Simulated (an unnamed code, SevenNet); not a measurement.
Ladder of methods for the bulk modulus of zinc-blende AlSb

Reference value: 58.2 GPa (measured, temperature not stated, not corrected to a static lattice; as tabulated in Toher et al. (2017), arXiv:1611.05714).

```json
[
 {"level (code)": "SevenNet-0", "value (GPa)": "49.9", "cell (Å³/atom)": "30.23"},
 {"level (code)": "PBE (unnamed code)", "value (GPa)": "…", "cell (Å³/atom)": "30.15"},
 {"level (code)": "PBEsol-D3(BJ) (unnamed code)", "value (GPa)": "57.9", "cell (Å³/atom)": "28.30"},
 {"level (code)": "r²SCAN (unnamed code)", "value (GPa)": "55.7", "cell (Å³/atom)": "29.46"},
 {"level (code)": "LC-ωPBE (unnamed code)", "value (GPa)": "68.7", "cell (Å³/atom)": "28.18"}
]
```

Task: Fill in the missing entries.

Result: 
- PBE (unnamed code), value (GPa): 49.3

Differences against the reference: SevenNet-0 -14.3 %, PBE -15.3 %, PBEsol-D3(BJ) -0.5 %, r²SCAN -4.3 %, LC-ωPBE +18.0 %.

The reference's temperature isn't stated, so close values are not ranked against it.

The reference isn't brought to a static lattice, while the calculations are for one, so the differences are not the levels' errors alone. A static lattice is as a rule stiffer than a warm one, by over a tenth in soft solids.  Each level is taken at its own relaxed cell. Cutoffs and k meshes differ between the levels. The unnamed code's density-functional and Hartree–Fock values are scalar-relativistic unless marked +SOC, with PAW data made under PBE.

Machine-learned potentials (SevenNet-0) are trained on DFT data: a solid inside that data is no test of them.

Differences are worked out from the printed values.
